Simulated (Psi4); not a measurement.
# NCO (nco radical): UCAM-B3LYP/cc-pVTZ

What is the vertical doublet–quartet gap of NCO (nco radical) at UCAM-B3LYP/cc-pVTZ? 

The calculation is run with Psi4 1.11.

**The experiment to reproduce.**

NIST CCCBDB quotes, for the gas: dipole moment 0.64 D.

How close the calculation comes is told below.

## Step 1: The structure to begin with

NCO: 3 atoms, total charge 0, spin state doublet. As SMILES, `[N]=C=O`. The shape is that of a PBE0-D4/def2-TZVP optimisation.

Bond lengths: N1–C2 1.222 Å, C2–O3 1.171 Å. Angles: N1–C2–O3 180.0°.

## Step 2: The energy at UCAM-B3LYP/cc-pVTZ

Input file job.inp:

```
memory 1.6 GB

molecule molecule1 {
  0 2
  N      0.968200     0.423100     0.579200
  C     -0.013800    -0.006000    -0.008300
  O     -0.954400    -0.417100    -0.571000
  units angstrom
  symmetry c1
  no_reorient
  no_com
}

set globals {
  basis                cc-pVTZ
  reference            uks
  puream               true
  e_convergence        1e-09
  d_convergence        1e-08
  scf_type             pk
  dft_radial_points    99
  dft_spherical_points 590
  maxiter              100
}

energy('cam-b3lyp')
print_variables()
```

Started as:

```
$ psi4 -i job.inp -o job.out -n 1
```

job.out:

```text
Psi4 1.11 release

   => Loading Basis Set <=

    Name: CC-PVTZ
    Role: ORBITAL
    Keyword: BASIS

         ---------------------------------------------------------
                                   SCF
                              UKS Reference
                        1 Threads,   1525 MiB Core
         ---------------------------------------------------------

  ==> Geometry <==

    Molecular point group: c1
    Full point group: C1

    Geometry (in Angstrom), charge = 0, multiplicity = 2:

       Center              X                  Y                   Z               Mass
    ------------   -----------------  -----------------  -----------------  -----------------
         N            0.968200000000     0.423100000000     0.579200000000    14.003074004430
         C           -0.013800000000    -0.006000000000    -0.008300000000    12.000000000000
         O           -0.954400000000    -0.417100000000    -0.571000000000    15.994914619570

  Running in c1 symmetry.

  Rotational constants: A = 316779266.42419  B =      0.39294  C =      0.39294 [cm^-1]
  Rotational constants: A = 9496803492474.58789  B =  11779.93480  C =  11779.93480 [MHz]
  Nuclear repulsion =   52.268880456139925

  Charge       = 0
  Multiplicity = 2
  Electrons    = 21
  Nalpha       = 11
  Nbeta        = 10

  ==> Algorithm <==

  SCF Algorithm Type is PK.
  DIIS enabled.
  MOM disabled.
  Fractional occupation disabled.
  Guess Type is SAD.
  Energy threshold   = 1.00e-09
  Density threshold  = 1.00e-08
  Integral threshold = 1.00e-12

  ==> Primary Basis <==

  Basis Set: CC-PVTZ
    Blend: CC-PVTZ
    Number of shells: 30
    Number of basis functions: 90
    Number of Cartesian functions: 105
    Spherical Harmonics?: true
    Max angular momentum: 3

  ==> DFT Potential <==

   => LibXC <=

    Version 7.1.2

   => Composite Functional: CAM-B3LYP <=

    CAM-B3LYP Hyb-GGA Exchange-Correlation Functional

    Deriv               =              1
    GGA                 =           TRUE
    Meta                =          FALSE

    Exchange Hybrid     =           TRUE
    MP2 Hybrid          =          FALSE

   => Exchange Functionals <=

    0.3500         Becke 88 [omega = 0.3300]
    0.4600   Short-range recipe for B88 functional - erf [omega = 0.3300]

   => Exact (HF) Exchange <=

    0.4600            HF,LR [omega = 0.3300]
    0.1900               HF

   => Correlation Functionals <=

    0.1900   Vosko, Wilk & Nusair (VWN5)
    0.8100   Lee, Yang & Parr

   => LibXC Density Thresholds  <==

    XC_HYB_GGA_XC_CAM_B3LYP:  1.00E-14

   => Molecular Quadrature <=

    Radial Scheme          =       TREUTLER
    Pruning Scheme         =           NONE
    Nuclear Scheme         =       TREUTLER

    Blocking Scheme        =         OCTREE
    BS radius alpha        =              1
    Pruning alpha          =              1
    Radial Points          =             99
    Spherical Points       =            590
    Total Points           =         167390
    Total Blocks           =           1292
    Max Points             =            256
    Max Functions          =             90
    Weights Tolerance      =       1.00E-15

  ==> Integral Setup <==

  Using in-core PK algorithm.
   Calculation information:
      Number of atoms:                   3
      Number of AO shells:              30
      Number of primitives:             78
      Number of atomic orbitals:       105
      Number of basis functions:        90

      Integral cutoff                 1.00e-12
      Number of threads:                 1

  Performing in-core PK
  Using 25159680 doubles for integral storage.
  We computed 108220 shell quartets total.
  Whereas there are 108345 unique shell quartets.

  Computing range-separated integrals for PK
  We computed 108220 wK shell quartets total.
  Whereas there are 108345 wK unique shell quartets.

  ==> DiskJK: Disk-Based J/K Matrices <==

    J tasked:                  Yes
    K tasked:                  Yes
    wK tasked:                 Yes
    Omega:               3.300E-01
    Memory [MiB]:              754
    Schwarz Cutoff:          1E-12

  Cached 100.0% of DFT collocation blocks in 0.381 [GiB].

  Minimum eigenvalue in the overlap matrix is 1.3422006871E-03.
  Reciprocal condition number of the overlap matrix is 2.9400324705E-04.
    Using symmetric orthogonalization.

  ==> Pre-Iterations <==

  SCF Guess: Superposition of Atomic Densities via on-the-fly atomic UHF (no occupation information).

   -------------------------
    Irrep   Nso     Nmo
   -------------------------
     A         90      90
   -------------------------
    Total      90      90
   -------------------------

  ==> Iterations <==

                        Total Energy        Delta E     RMS |[F,P]|

   @UKS iter SAD:  -167.30418510130855   -1.67304e+02   0.00000e+00
   @UKS iter   1:  -167.91522501399834   -6.11040e-01   5.27405e-03 DIIS/ADIIS
   @UKS iter   2:  -167.90257154092836    1.26535e-02   5.67746e-03 DIIS/ADIIS
   @UKS iter   3:  -167.99620697795220   -9.36354e-02   7.84863e-04 DIIS/ADIIS
   @UKS iter   4:  -167.99829193968631   -2.08496e-03   2.56215e-04 DIIS/ADIIS
   @UKS iter   5:  -167.99847927236371   -1.87333e-04   2.10001e-04 DIIS/ADIIS
   @UKS iter   6:  -167.99865689338455   -1.77621e-04   4.04712e-05 DIIS
   @UKS iter   7:  -167.99867692755839   -2.00342e-05   1.06114e-05 DIIS
   @UKS iter   8:  -167.99867943235773   -2.50480e-06   4.22780e-06 DIIS
   @UKS iter   9:  -167.99867993319629   -5.00839e-07   1.36724e-06 DIIS
   @UKS iter  10:  -167.99867998506951   -5.18732e-08   3.92367e-07 DIIS
   @UKS iter  11:  -167.99867998872710   -3.65759e-09   1.06480e-07 DIIS
   @UKS iter  12:  -167.99867998894484   -2.17739e-10   1.89007e-08 DIIS
   @UKS iter  13:  -167.99867998895195   -7.10543e-12   5.76786e-09 DIIS
  Energy and wave function converged.

  ==> Post-Iterations <==

   Electrons on quadrature grid:
      Nalpha   =   11.0000000012 ; deviation = 1.171e-09
      Nbeta    =   10.0000000014 ; deviation = 1.399e-09
      Ntotal   =   21.0000000026 ; deviation = 2.570e-09

   @Spin Contamination Metric:   1.605606193E-02
   @S^2 Expected:                7.500000000E-01
   @S^2 Observed:                7.660560619E-01
   @S   Expected:                5.000000000E-01
   @S   Observed:                5.000000000E-01

    Orbital Energies [Eh]
    ---------------------

    Alpha Occupied:

       1A    -19.320537     2A    -14.472280     3A    -10.412474
       4A     -1.250587     5A     -1.052830     6A     -0.645331
       7A     -0.600472     8A     -0.578311     9A     -0.514901
      10A     -0.439798    11A     -0.400796

    Alpha Virtual:

      12A      0.070455    13A      0.090949    14A      0.100639
      15A      0.257207    16A      0.301096    17A      0.308487
      18A      0.399618    19A      0.478706    20A      0.507001
      21A      0.523425    22A      0.557790    23A      0.628092
      24A      0.628282    25A      0.726101    26A      0.739565
      27A      0.938477    28A      0.986015    29A      0.998747
      30A      1.007049    31A      1.146875    32A      1.147362
      33A      1.233780    34A      1.598540    35A      1.598673
      36A      1.605506    37A      1.625137    38A      1.691311
      39A      1.859042    40A      1.995018    41A      2.005222
      42A      2.104892    43A      2.119146    44A      2.269391
      45A      2.459235    46A      2.640621    47A      2.640622
      48A      2.839258    49A      2.839490    50A      2.859196
      51A      2.876196    52A      2.926619    53A      2.926701
      54A      3.122603    55A      3.155881    56A      3.344402
      57A      3.430917    58A      3.494777    59A      3.515778
      60A      3.945739    61A      3.945863    62A      3.977258
      63A      4.001778    64A      4.342942    65A      4.342981
      66A      4.391825    67A      4.547462    68A      4.548319
      69A      4.606332    70A      4.985187    71A      5.015198
      72A      5.131296    73A      5.131315    74A      5.135534
      75A      5.522558    76A      5.547414    77A      5.624826
      78A      5.624993    79A      5.635011    80A      6.279185
      81A      6.279226    82A      6.469042    83A      6.762326
      84A      6.783904    85A      6.955258    86A      7.094363
      87A      7.112838    88A      7.192178    89A     12.832453
      90A     13.761963

    Beta Occupied:

       1A    -19.310964     2A    -14.457762     3A    -10.414446
       4A     -1.233713     5A     -1.011991     6A     -0.632894
       7A     -0.573505     8A     -0.543983     9A     -0.492340
      10A     -0.384815

    Beta Virtual:

      11A     -0.169106    12A      0.095394    13A      0.104765
      14A      0.125576    15A      0.261423    16A      0.302678
      17A      0.307553    18A      0.405670    19A      0.484752
      20A      0.528490    21A      0.536258    22A      0.561029
      23A      0.632394    24A      0.632688    25A      0.743331
      26A      0.748453    27A      0.950417    28A      1.010758
      29A      1.011078    30A      1.013045    31A      1.176648
      32A      1.177839    33A      1.242462    34A      1.616378
      35A      1.616835    36A      1.628575    37A      1.628833
      38A      1.699046    39A      1.865793    40A      1.999191
      41A      2.003436    42A      2.120326    43A      2.121233
      44A      2.282206    45A      2.466592    46A      2.638309
      47A      2.638317    48A      2.848971    49A      2.849424
      50A      2.876907    51A      2.876909    52A      2.920512
      53A      2.920600    54A      3.168307    55A      3.179481
      56A      3.353311    57A      3.442016    58A      3.520105
      59A      3.521465    60A      3.991508    61A      3.992076
      62A      4.008873    63A      4.014598    64A      4.379809
      65A      4.381912    66A      4.409830    67A      4.598427
      68A      4.601410    69A      4.618298    70A      5.023281
      71A      5.030550    72A      5.152780    73A      5.155183
      74A      5.155244    75A      5.552512    76A      5.554714
      77A      5.642083    78A      5.642098    79A      5.646899
      80A      6.312120    81A      6.313424    82A      6.477646
      83A      6.789190    84A      6.793974    85A      6.963796
      86A      7.114830    87A      7.115716    88A      7.204689
      89A     12.844346    90A     13.774649

    Final Occupation by Irrep:
              A
    DOCC [    10 ]
    SOCC [     1 ]
    NA   [    11 ]
    NB   [    10 ]

  @UKS Final Energy:  -167.99867998895195

   => Energetics <=

    Nuclear Repulsion Energy =             52.2688804561399252
    One-Electron Energy =                -331.2872887687506136
    Two-Electron Energy =                 126.3126981987429929
    DFT Exchange-Correlation Energy =     -15.2929698750842640
    Empirical Dispersion Energy =           0.0000000000000000
    VV10 Nonlocal Energy =                  0.0000000000000000
    Total Energy =                       -167.9986799889519489

  UHF NO Occupations:
  HONO-2 :    9  A 1.9994919
  HONO-1 :   10  A 1.9931491
  HONO-0 :   11  A 1.0000000
  LUNO+0 :   12  A 0.0068509
  LUNO+1 :   13  A 0.0005081
  LUNO+2 :   14  A 0.0004906
  LUNO+3 :   15  A 0.0000923

Computation Completed

Properties will be evaluated at   0.000000,   0.000000,   0.000000 [a0]

Properties computed using the SCF density matrix

 Multipole Moments:

 ------------------------------------------------------------------------------------
     Multipole            Electronic (a.u.)      Nuclear  (a.u.)        Total (a.u.)
 ------------------------------------------------------------------------------------

 L = 1.  Multiply by 2.5417464519 to convert [e a0] to [Debye]
 Dipole X            :          1.5499837           -1.7774764           -0.2274927
 Dipole Y            :          0.6775013           -0.7768664           -0.0993651
 Dipole Z            :          0.9285554           -1.0646717           -0.1361163
 Magnitude           :                                                    0.2831148

 ------------------------------------------------------------------------------------

	total time  =         19 seconds =       0.32 minutes

  Variable Map:
  ----------------------------------------------------------------------------
  "CURRENT ENERGY"              =>    -167.998679988952
  "CURRENT REFERENCE ENERGY"    =>    -167.998679988952
  "DD SOLVATION ENERGY"         =>       0.000000000000
  "DFT FUNCTIONAL TOTAL ENERGY" =>    -167.998679988952
  "DFT TOTAL ENERGY"            =>    -167.998679988952
  "DFT VV10 ENERGY"             =>       0.000000000000
  "DFT XC ENERGY"               =>     -15.292969875084
  "GRID ELECTRONS ALPHA"        =>      11.000000001171
  "GRID ELECTRONS BETA"         =>      10.000000001399
  "GRID ELECTRONS TOTAL"        =>      21.000000002570
  "NUCLEAR REPULSION ENERGY"    =>      52.268880456140
  "ONE-ELECTRON ENERGY"         =>    -331.287288768751
  "PCM POLARIZATION ENERGY"     =>       0.000000000000
  "PE ENERGY"                   =>       0.000000000000
  "SCF ITERATION ENERGY"        =>    -167.998679988952
  "SCF ITERATIONS"              =>      13.000000000000
  "SCF TOTAL ENERGY"            =>    -167.998679988952
  "TWO-ELECTRON ENERGY"         =>     126.312698198743
  "XC GRID RADIAL POINTS"       =>      99.000000000000
  "XC GRID SPHERICAL POINTS"    =>     590.000000000000
  "XC GRID TOTAL POINTS"        =>  167390.000000000000

  Array Variable Map:
  ----------------------------------------------------------------------------
  "CURRENT DIPOLE"              =>      -0.227492683241 ... -0.136116275032 1 by 3
  "SCF DIPOLE"                  =>      -0.227492683241 ... -0.136116275032 1 by 3
  "SCF TOTAL ENERGIES"          =>    -167.304185101309 ... -167.998679988952 1 by 14

    Psi4 run time: 0:00:19.04
```

Run time: 21 s. Hardware: 1 thread of Intel Xeon Platinum 8259CL at 2.50GHz (Skylake/Cascade Lake), shared host; peak memory 0.82 GiB.

(Continued in part 2 of 2.)
